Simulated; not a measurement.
P:
```xyz
4
Lattice="1.6488 -5.3438 0.0000 1.6488 5.3438 0.0000 0.0000 0.0000 4.4731" Properties=species:S:1:pos:R:3 pbc="T T T"
P      1.6488     1.0556     2.6196
P      1.6488    -1.0556     1.8534
P      1.6488    -4.2882     4.0900
P      1.6488     4.2882     0.3831
```

Relaxed with r²SCAN+D4. Special points in fractions of this cell's reciprocal vectors: Γ (0.000, 0.000, 0.000); Y (-0.500, 0.500, 0.000); C0 (-0.274, 0.726, 0.000); Σ0 (0.274, 0.274, 0.000); Z (0.000, 0.000, 0.500); A0 (0.274, 0.274, 0.500); E0 (-0.274, 0.726, 0.500); T (-0.500, 0.500, 0.500); S (0.000, 0.500, 0.000); R (0.000, 0.500, 0.500).

Task: List the band energies nearest the Fermi level at these points for r²SCAN+D4 (plane waves, PAW).

Result: In eV from the Fermi level; about four levels below and three above (degenerate sets whole), none deeper than 8.9 eV; points with the same levels are listed once.

```json
[
 {"k": "Γ", "below": "-4.48 -3.13 -2.92 -1.54", "above": "0.53 1.10 1.94"},
 {"k": "Y", "below": "-4.62 -2.69 -1.83 -0.03", "above": "0.01 0.77 2.25"},
 {"k": "C0", "below": "-4.05 -3.75 -2.99 -2.64", "above": "0.81 0.81 1.15"},
 {"k": "Z", "below": "-3.62 -3.62 -1.76 -1.76", "above": "1.52 1.52 2.78 2.78"},
 {"k": "A0", "below": "-5.15 -5.15 -2.06 -2.06", "above": "1.82 1.82 3.53 3.53"},
 {"k": "T", "below": "-3.02 -3.02 -2.07 -2.07", "above": "1.45 1.45 2.69 2.69"},
 {"k": "S", "below": "-3.74 -3.74 -2.94 -2.94", "above": "0.74 0.74 1.37 1.37"},
 {"k": "R", "below": "-5.79 -5.79 -2.15 -2.15", "above": "1.68 1.68 3.68 3.68"}
]
```

Space group Cmce (black phosphorus). Symmetry was held in the r²SCAN+D4 relaxation; of distortions, only those at the zone centre were tested. The measured gap is 0.35 eV (temperature not stated; as given in arXiv:1807.05623), which this level misses. The Fermi level of a semimetal is unsure by some 0.05 eV on such meshes.

Potentials: the later of the program's two PAW sets.
